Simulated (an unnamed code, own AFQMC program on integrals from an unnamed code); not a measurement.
**NS− (singlet): quantum Monte Carlo beside coupled cluster, aug-cc-pVDZ**

Aim: compute NS− (singlet) with auxiliary-field quantum Monte Carlo on the same integrals as coupled cluster, and set the energies side by side.

Method: aug-cc-pVDZ, frozen cores; program: unnamed code, Gaussian basis, and an in-house AFQMC program on its integrals; all values are calculated.

To be run: PBE (unrestricted); r2SCAN (unrestricted); PBE0 (unrestricted); B3LYP (unrestricted); wB97M-V (unrestricted); B2PLYP (unrestricted); CCSD(T) on RHF; CCSDT(Q) on RHF; CCSD(T) on RHF; CCSD(T) on RHF; Phaseless AFQMC, CISD trial on RHF; Phaseless AFQMC, single-determinant trial on RHF; Free-projection AFQMC, CISD trial on RHF; UHF; CCSD(T) on UHF; CCSDT(Q) on UHF; Phaseless AFQMC, CISD trial on UHF; Phaseless AFQMC, single-determinant trial on UHF; Free-projection AFQMC, CISD trial on UHF.

2 further runs of the same task are left out: 2 that didn't finish.

## 1. What is computed

The geometry is a PBE0/def2-TZVPD stationary point (not a proven minimum).

2 atoms, charge -1, spin multiplicity 1.

Atoms are counted from 1 here; the program's logs count them from 0.

Bond lengths: N1–S2 1.553 Å.

## 2. PBE (unrestricted)

File in.yaml:

```yaml
crystal:
  periodic: [false, false, false]
  atoms:
    - {symbol: N, position_ang: [0.000000, 0.000000, 0.000000]}
    - {symbol: S, position_ang: [0.000000, 0.000000, 1.553400]}
basis:
  gaussian: {orbitals: aug-cc-pVDZ}
total_charge: -1
magnetization: {spin_polarized: true, initial_magnetization: 0}
hamiltonian: {xc: {name: PBE}}
output: {orbitals: {seedname: orbitals}}
```

Started as:

```
dft run in.yaml --threads 1 --pin off --events-out ev --progress --plain --max-ram 1843MiB
```

What it wrote:

```text
Functional definition: PBE
  name "PBE"
  cite "Perdew, Burke & Ernzerhof, Phys. Rev. Lett. 77, 3865 (1996) doi:10.1103/PhysRevLett.77.3865"
  parent pbe
  parameter kappa = 0.804
  parameter beta = 0.06672455060314922
  exchange = pbe_x(kappa = kappa, mu = beta*pi^2/3)
  correlation = pbe_c(beta = beta)
560 factors; their error is unknown
mean field evaluation 1: about -12315.5354 eV, gradient 1.9e1 eV
mean field evaluation 2: about -12304.7530 eV, gradient 4.8e1 eV
mean field evaluation 4: about -12316.9709 eV, gradient 9.8e0 eV
mean field evaluation 8: about -12317.4121 eV, gradient 2.7e0 eV
mean field evaluation 16: about -12317.4589 eV, gradient 3.7e-4 eV
mean field evaluation 32: about -12316.7465 eV, gradient 9.9e0 eV
mean field evaluation 64: about -12315.8906 eV, gradient 3.5e-4 eV
mean field evaluation 96: about -12317.4589 eV, gradient 1.8e-3 eV
mean field -12318.24591306 eV, -452.6871876979 hartree, gradient 1.8e-5 eV, S^2 1.003883; 9 other end points of the search recorded, 0 dependent functions left out
reference -12318.24594227 eV, -452.6871887715 hartree; 12, 12 occupied and 38, 38 virtual orbitals, 560 factors
Total energy: -12318.24594227 eV, -452.6871887715 hartree
```

Run time: 6 s. Hardware: 1 thread of Arm Neoverse V1, shared host.

From the report: ⟨S²⟩ of the determinant 1.004 (pure singlet: 0.00). The determinant is far from a pure spin state, so its energy mixes those of several spin states (harmless only where they are near-degenerate, as at dissociation).

## 3. r2SCAN (unrestricted)

Changes to in.yaml since step 2:

```diff
@@ -9,3 +9,2 @@
 magnetization: {spin_polarized: true, initial_magnetization: 0}
-hamiltonian: {xc: {name: PBE}}
-output: {orbitals: {seedname: orbitals}}
+hamiltonian: {xc: {name: r2SCAN}}
```

The command is unchanged.

What it wrote, shortened:

```text
Functional definition: r2SCAN
  name "r2SCAN"
  cite "Furness, Kaplan, Ning, Perdew & Sun, J. Phys. Chem. Lett. 11, 8208 (2020) doi:10.1021/acs.jpclett.0c02405"
  cite "Furness, Kaplan, Ning, Perdew & Sun, J. Phys. Chem. Lett. 11, 9248 (2020) doi:10.1021/acs.jpclett.0c03077"
  parent r2scan
[...]
560 factors; their error is unknown
[...]
mean field -12322.92677160 eV, -452.8592060765 hartree, gradient 7.8e-5 eV, S^2 1.009656; 9 other end points of the search recorded, 0 dependent functions left out
reference -12322.92679310 eV, -452.8592068666 hartree; 12, 12 occupied and 38, 38 virtual orbitals, 560 factors
Total energy: -12322.92679310 eV, -452.8592068666 hartree
```

Wall time 13 s (1 thread of Arm Neoverse V1, shared host).

From the report: ⟨S²⟩ of the determinant 1.010 (pure singlet: 0.00). The determinant is far from a pure spin state, so its energy mixes those of several spin states (harmless only where they are near-degenerate, as at dissociation).

## 4. PBE0 (unrestricted)

Changes to in.yaml since step 3:

```diff
@@ -9,2 +9,3 @@
 magnetization: {spin_polarized: true, initial_magnetization: 0}
-hamiltonian: {xc: {name: r2SCAN}}
+hamiltonian: {xc: {name: PBE0}}
+output: {orbitals: {seedname: orbitals}}
```

Launched as before.

What it wrote, shortened:

```text
Functional definition: PBE0
  name "PBE0"
  cite "Adamo & Barone, J. Chem. Phys. 110, 6158 (1999) doi:10.1063/1.478522"
  cite "Perdew, Burke & Ernzerhof, Phys. Rev. Lett. 77, 3865 (1996) doi:10.1103/PhysRevLett.77.3865"
  parent pbe
[...]
510 factors; integrals over basis functions are off by at most 7.2e-4 eV
[...]
mean field -12318.91655546 eV, -452.7118333515 hartree, gradient 5.6e-5 eV, S^2 1.009773; 5 other end points of the search recorded, 0 dependent functions left out
reference -12318.91657904 eV, -452.7118342182 hartree; 12, 12 occupied and 38, 38 virtual orbitals, 510 factors
Total energy: -12318.91657904 eV, -452.7118342182 hartree
```

Wall time 3.9 s (1 thread of Arm Neoverse V1, shared host).

From the report: ⟨S²⟩ of the determinant 1.010 (pure singlet: 0.00). The determinant is far from a pure spin state, so its energy mixes those of several spin states (harmless only where they are near-degenerate, as at dissociation).

## 5. B3LYP (unrestricted)

Changes to in.yaml since step 4:

```diff
@@ -9,3 +9,2 @@
 magnetization: {spin_polarized: true, initial_magnetization: 0}
-hamiltonian: {xc: {name: PBE0}}
-output: {orbitals: {seedname: orbitals}}
+hamiltonian: {xc: {name: B3LYP}}
```

Launched as before.

What it wrote, shortened:

```text
Functional definition: B3LYP
  name "B3LYP"
  cite "Stephens, Devlin, Chabalowski & Frisch, J. Phys. Chem. 98, 11623 (1994) doi:10.1021/j100096a001"
  cite "Becke, Phys. Rev. A 38, 3098 (1988) doi:10.1103/PhysRevA.38.3098"
  cite "Lee, Yang & Parr, Phys. Rev. B 37, 785 (1988) doi:10.1103/PhysRevB.37.785"
  cite "Vosko, Wilk & Nusair, Can. J. Phys. 58, 1200 (1980) doi:10.1139/p80-159"
[...]
510 factors; integrals over basis functions are off by at most 7.2e-4 eV
[...]
mean field -12324.94527835 eV, -452.9333848316 hartree, gradient 2.6e-5 eV, S^2 1.007803; 5 other end points of the search recorded, 0 dependent functions left out
reference -12324.94544534 eV, -452.9333909681 hartree; 12, 12 occupied and 38, 38 virtual orbitals, 510 factors
Total energy: -12324.94544534 eV, -452.9333909681 hartree
```

It took 4.2 s on 1 thread of Arm Neoverse V1, shared host.

From the report: ⟨S²⟩ of the determinant 1.008 (pure singlet: 0.00). The determinant is far from a pure spin state, so its energy mixes those of several spin states (harmless only where they are near-degenerate, as at dissociation).

## 6. wB97M-V (unrestricted)

Changes to in.yaml since step 5:

```diff
@@ -9,2 +9,3 @@
 magnetization: {spin_polarized: true, initial_magnetization: 0}
-hamiltonian: {xc: {name: B3LYP}}
+hamiltonian: {xc: {name: wB97M-V}}
+output: {orbitals: {seedname: orbitals}}
```

The command is unchanged.

What it wrote, shortened:

```text
Functional definition: wB97M-V
  name "wB97M-V"
  cite "Mardirossian & Head-Gordon, J. Chem. Phys. 144, 214110 (2016) doi:10.1063/1.4952647"
  cite "Becke, J. Chem. Phys. 107, 8554 (1997) doi:10.1063/1.475007"
  cite "Vydrov & Van Voorhis, J. Chem. Phys. 133, 244103 (2010) doi:10.1063/1.3521275"
  # Of w^i u^j: cxij and so on, Table III.
[...]
  gx(w, u) = 1 - cx + cx01*u + cx10*w
  gss(w, u) = css00 + css04*u^4 + css10*w + css20*w^2 + css43*w^4*u^3
  gos(w, u) = cos00 + cos10*w + (cos20 + cos21*u)*w^2 + (cos60 + cos61*u)*w^6
[...]
      + integral(e_c_pw_mod_opposite_spin*gos(b97_w_opposite, b97_u_opposite)) + vv10(b, c)
510 factors; integrals over basis functions are off by at most 7.2e-4 eV
170 factors; integrals over basis functions are off by at most 2.1e-5 eV
[...]
mean field -12323.33791701 eV, -452.8743153918 hartree, gradient 6.7e-5 eV, S^2 1.005832; 4 other end points of the search recorded, 0 dependent functions left out
reference -12323.33794997 eV, -452.8743166028 hartree; 12, 12 occupied and 38, 38 virtual orbitals, 510 factors
Total energy: -12323.33794997 eV, -452.8743166028 hartree
```

It took 13 s on 1 thread of Arm Neoverse V1, shared host.

From the report: ⟨S²⟩ of the determinant 1.006 (pure singlet: 0.00). The determinant is far from a pure spin state, so its energy mixes those of several spin states (harmless only where they are near-degenerate, as at dissociation).

## 7. B2PLYP (unrestricted)

Changes to in.yaml since step 6:

```diff
@@ -9,3 +9,3 @@
 magnetization: {spin_polarized: true, initial_magnetization: 0}
-hamiltonian: {xc: {name: wB97M-V}}
-output: {orbitals: {seedname: orbitals}}
+hamiltonian: {xc: {name: B2PLYP}}
+correlation: {electrons: outside_noble_gas}
```

Launched as before.

What it wrote, shortened:

```text
Functional definition: B2PLYP
  name "B2PLYP"
  cite "Grimme, J. Chem. Phys. 124, 034108 (2006) doi:10.1063/1.2148954"
  cite "Becke, Phys. Rev. A 38, 3098 (1988) doi:10.1103/PhysRevA.38.3098"
  cite "Lee, Yang & Parr, Phys. Rev. B 37, 785 (1988) doi:10.1103/PhysRevB.37.785"
[...]
510 factors; integrals over basis functions are off by at most 7.2e-4 eV
[...]
mean field -12316.67042479 eV, -452.6292895721 hartree, gradient 8.8e-7 eV, S^2 1.019529; 4 other end points of the search recorded, 0 dependent functions left out
6 core orbitals not correlated: weight in the atoms' cores, before any rotation towards them, 1.000 or more for the frozen orbitals, at most 0.000 for the correlated occupied ones
reference -12316.67053374 eV, -452.6292935758 hartree; 6, 6 occupied and 38, 38 virtual orbitals, 510 factors
second order -10.05285477 eV of doubles, -0.00000000 eV of singles
Total energy: -12319.38480453 eV, -452.7290411874 hartree
```

It took 3.3 s on 1 thread of Arm Neoverse V1, shared host.

From the report: ⟨S²⟩ of the determinant 1.020 (pure singlet: 0.00). The determinant is far from a pure spin state, so its energy mixes those of several spin states (harmless only where they are near-degenerate, as at dissociation).

## 8. CCSD(T) on RHF

File in.yaml:

```yaml
crystal:
  periodic: [false, false, false]
  atoms:
    - {symbol: N, position_ang: [0.000000, 0.000000, 0.000000]}
    - {symbol: S, position_ang: [0.000000, 0.000000, 1.553400]}
basis:
  gaussian: {orbitals: aug-cc-pVDZ}
total_charge: -1
magnetization: {spin_polarized: false}
correlation: {method: ccsd_t, electrons: outside_noble_gas, hamiltonian_folder: ham}
```

The command is unchanged.

What it wrote, shortened:

```text
Functional definition: HF
  name "HF"
  cite "Fock, Z. Phys. 61, 126 (1930) doi:10.1007/BF01340294"
  parent pbe
[...]
510 factors; integrals over basis functions are off by at most 7.2e-4 eV
[...]
mean field -12296.77916551 eV, -451.8982992760 hartree, gradient 2.5e-6 eV, S^2 0.000000; 3 other end points of the search recorded, 0 dependent functions left out; unrestricted orbitals would lower it
[...]
unrestricted determinant -12298.01530256 eV, -451.9437264748 hartree, S^2 1.0409
6 core orbitals not correlated: weight in the atoms' cores, before any rotation towards them, 1.000 or more for the frozen orbitals, at most 0.000 for the correlated occupied ones
reference -12296.77916551 eV, -451.8982992760 hartree; 6, 6 occupied and 38, 38 virtual orbitals, 510 factors
second order -8.39882189 eV of doubles, -0.00000000 eV of singles
cycle   1  -8.43365043 eV  change   -3.5e-2 eV  update   1.2e-1
[...]
cycle  14  -8.91915433 eV  change    7.1e-7 eV  update   6.8e-6
perturbative correction -0.45880102 eV, -0.0168606266 hartree
Total energy: -12306.15712085 eV, -452.2429327785 hartree
```

Run time: 1.2 s. Hardware: 1 thread of Arm Neoverse V1, shared host.

From the report: correlation -9.3780 eV; T1 0.033; largest double amplitude 0.06.

This run also writes the integrals to the folder ham.

## 9. CCSDT(Q) on RHF

Changes to in.yaml since step 8:

```diff
@@ -9,2 +9,2 @@
 magnetization: {spin_polarized: false}
-correlation: {method: ccsd_t, electrons: outside_noble_gas, hamiltonian_folder: ham}
+correlation: {method: ccsdt_q, electrons: outside_noble_gas}
```

Same command.

What it wrote, shortened:

```text
Functional definition: HF
  name "HF"
  cite "Fock, Z. Phys. 61, 126 (1930) doi:10.1007/BF01340294"
  parent pbe
[...]
846 factors; integrals over basis functions are off by at most 1.4e-7 eV
[...]
mean field -12296.77919021 eV, -451.8983001838 hartree, gradient 2.5e-6 eV, S^2 0.000000; 3 other end points of the search recorded, 0 dependent functions left out; unrestricted orbitals would lower it
[...]
unrestricted determinant -12298.01532824 eV, -451.9437274185 hartree, S^2 1.0409
6 core orbitals not correlated: weight in the atoms' cores, before any rotation towards them, 1.000 or more for the frozen orbitals, at most 0.000 for the correlated occupied ones
reference -12296.77919021 eV, -451.8983001838 hartree; 6, 6 occupied and 38, 38 virtual orbitals, 846 factors
second order -8.39882940 eV of doubles, -0.00000000 eV of singles
cycle   1  -8.43364615 eV  change   -3.5e-2 eV  update   1.3e-1
[...]
cycle  32  -9.46366227 eV  change    3.3e-8 eV  update   1.5e-7
perturbative correction -0.13014535 eV, -0.0047827534 hartree
Total energy: -12306.37299783 eV, -452.2508661111 hartree
```

It took 22 s on 1 thread of Arm Neoverse V1, shared host; peak memory 0.32 GiB.

From the report: correlation -9.5938 eV; T1 0.032; largest double amplitude 0.25.

## 10. CCSD(T) on RHF

File in.yaml:

```yaml
crystal:
  periodic: [false, false, false]
  atoms:
    - {symbol: N, position_ang: [0.000000, 0.000000, 0.000000]}
    - {symbol: S, position_ang: [0.000000, 0.000000, 1.553400]}
basis:
  gaussian: {orbitals: "def2-TZVPPD.json"}
total_charge: -1
magnetization: {spin_polarized: false}
correlation: {method: ccsd_t, electrons: outside_noble_gas}
```

The command is unchanged.

What it wrote, shortened:

```text
Functional definition: HF
  name "HF"
  cite "Fock, Z. Phys. 61, 126 (1930) doi:10.1007/BF01340294"
  parent pbe
[...]
538 factors; integrals over basis functions are off by at most 1.2e-3 eV
[...]
mean field -12297.40188858 eV, -451.9211839270 hartree, gradient 1.5e-6 eV, S^2 0.000000; 2 other end points of the search recorded, 0 dependent functions left out; unrestricted orbitals would lower it
unrestricted determinant -12298.67213462 eV, -451.9678646078 hartree, S^2 1.0481
6 core orbitals not correlated: weight in the atoms' cores, before any rotation towards them, 1.000 or more for the frozen orbitals, at most 0.000 for the correlated occupied ones
reference -12297.40188858 eV, -451.9211839270 hartree; 6, 6 occupied and 76, 76 virtual orbitals, 538 factors
second order -10.09054541 eV of doubles, -0.00000000 eV of singles
cycle   1  -10.07459814 eV  change    1.6e-2 eV  update   1.2e-1
[...]
cycle  13  -10.59233544 eV  change   -1.9e-6 eV  update   1.5e-5
perturbative correction -0.63406451 eV, -0.0233014408 hartree
Total energy: -12308.62828852 eV, -452.3337465153 hartree
```

Run time: 3.1 s. Hardware: 1 thread of Arm Neoverse V1, shared host.

From the report: correlation -11.2264 eV; T1 0.030; largest double amplitude 0.11.

## 11. CCSD(T) on RHF

Changes to in.yaml since step 10:

```diff
@@ -6,3 +6,3 @@
 basis:
-  gaussian: {orbitals: "def2-TZVPPD.json"}
+  gaussian: {orbitals: "def2-QZVPPD.json"}
 total_charge: -1
```

Same command.

What it wrote, shortened:

```text
Functional definition: HF
  name "HF"
  cite "Fock, Z. Phys. 61, 126 (1930) doi:10.1007/BF01340294"
  parent pbe
[...]
857 factors; integrals over basis functions are off by at most 1.2e-3 eV
[...]
mean field -12297.78659136 eV, -451.9353214933 hartree, gradient 4.0e-6 eV, S^2 0.000000; 5 other end points of the search recorded, 0 dependent functions left out; unrestricted orbitals would lower it
[...]
determinant -12297.78659136 eV, -451.9353214933 hartree, with singles and doubles -12309.21644340 eV, -452.3553608083 hartree
determinant -12290.94936373 eV, -451.6840580123 hartree, with singles and doubles -12303.27766938 eV, -452.1371148887 hartree
unrestricted determinant -12299.04906903 eV, -451.9817166919 hartree, S^2 1.0497
6 core orbitals not correlated: weight in the atoms' cores, before any rotation towards them, 1.000 or more for the frozen orbitals, at most 0.000 for the correlated occupied ones
reference -12297.78659136 eV, -451.9353214933 hartree; 6, 6 occupied and 130, 130 virtual orbitals, 857 factors
second order -10.89290679 eV of doubles, -0.00000000 eV of singles
cycle   1  -11.22432042 eV  change   -7.1e-1 eV  update   2.7e-2
[...]
cycle  12  -11.26604313 eV  change   -3.8e-6 eV  update   7.8e-6
perturbative correction -0.70305244 eV, -0.0258367008 hartree
Total energy: -12309.75568693 eV, -452.3751776426 hartree
```

Run time: 20 s. Hardware: 1 thread of Arm Neoverse V1, shared host; peak memory 0.6 GiB.

From the report: correlation -11.9691 eV; T1 0.030; largest double amplitude 0.10.

## 12. Phaseless AFQMC, CISD trial on RHF

It reads the integrals that the CCSD(T) run on this determinant wrote.

Started as:

```
afqmc ham --method phaseless --trial cisd --walkers 60 --populations 1 --least-time 40 --time-step 0.005 --steps-per-block 50 --equilibration-blocks 28 --max-blocks 300 --target-error 0.00042 --factor-cut 1e-05 --seed 604 --release-times 0.24,0.51,0.99,1.62,2.4 --release-step 0.03 --release-every 4 --taylor-order 6
```

What it wrote:

```text
orbitals 44  electrons 6 6  factors 327 of 510
reference energy -451.89829928 Eh
CCSD correlation -0.32777297 Eh in 14 cycles, weight of the determinant in the CISD state 0.8324
energy of the start -452.226073 Eh
 block  time / (1/Eh)  mean weight  energy / Eh
     1     0.250  1.0016  -452.219397
     2     0.500  1.0026  -452.226806
     3     0.750  0.9995  -452.229800
     4     1.000  0.9995  -452.232326
     5     1.250  0.9985  -452.236719
     6     1.500  0.9994  -452.237398
     7     1.750  1.0005  -452.244980
     8     2.000  1.0022  -452.248934
     9     2.250  1.0004  -452.243326
    10     2.500  1.0004  -452.240005
    17     4.250  0.9997  -452.248126
    25     6.250  0.9999  -452.255884
    33     8.250  1.0008  -452.238299
    41    10.250  0.9990  -452.240615
    49    12.250  1.0005  -452.253542
    57    14.250  1.0008  -452.249148
    65    16.250  1.0002  -452.252849
    73    18.250  0.9999  -452.236612
    81    20.250  0.9980  -452.232133
    89    22.250  1.0006  -452.242581
    97    24.250  1.0020  -452.251856
   105    26.250  0.9983  -452.276976
   113    28.250  0.9999  -452.241674
   121    30.250  0.9983  -452.250368
   129    32.250  1.0007  -452.242077
   137    34.250  1.0023  -452.248382
   145    36.250  1.0024  -452.227794
   153    38.250  1.0014  -452.251073
   161    40.250  1.0011  -452.246902
   169    42.250  1.0030  -452.247698
   177    44.250  1.0025  -452.237506
   185    46.250  1.0014  -452.243739
   193    48.250  0.9991  -452.232510
   201    50.250  0.9999  -452.239880
   209    52.250  0.9991  -452.240203
   217    54.250  1.0020  -452.229156
   225    56.250  0.9987  -452.265199
   233    58.250  1.0012  -452.254931
   241    60.250  0.9983  -452.232131
   249    62.250  0.9997  -452.250087
   257    64.250  1.0019  -452.244077
   265    66.250  0.9993  -452.254928
   273    68.250  0.9993  -452.241066
   281    70.250  0.9994  -452.248910
   289    72.250  0.9979  -452.258700
   297    74.250  1.0024  -452.238356
   305    76.250  0.9990  -452.243072
   313    78.250  1.0022  -452.248699
   321    80.250  1.0011  -452.244033
blocks merged  error / Eh  count
     1  0.000571  300
     2  0.000713  150
     4  0.000866  75
     8  0.001047  37
    16  0.001252  18
    32  0.000920  9
released: time / (1/Eh)  energy / Eh  error  mean overlap
  0.24  -452.245853  0.001276  0.9909
  0.51  -452.246522  0.001234  0.9905
  0.99  -452.247364  0.001188  0.9923
  1.62  -452.250113  0.001532  0.9602
  2.40  -452.248509  0.002252  0.9608
energy -452.244781 +/- 0.001252 Eh
```

Energy -12306.2074 ± 0.0341 eV. Caveats: constraint bias not in the error; error above the target.

(Part 1 of 2 ends here.)
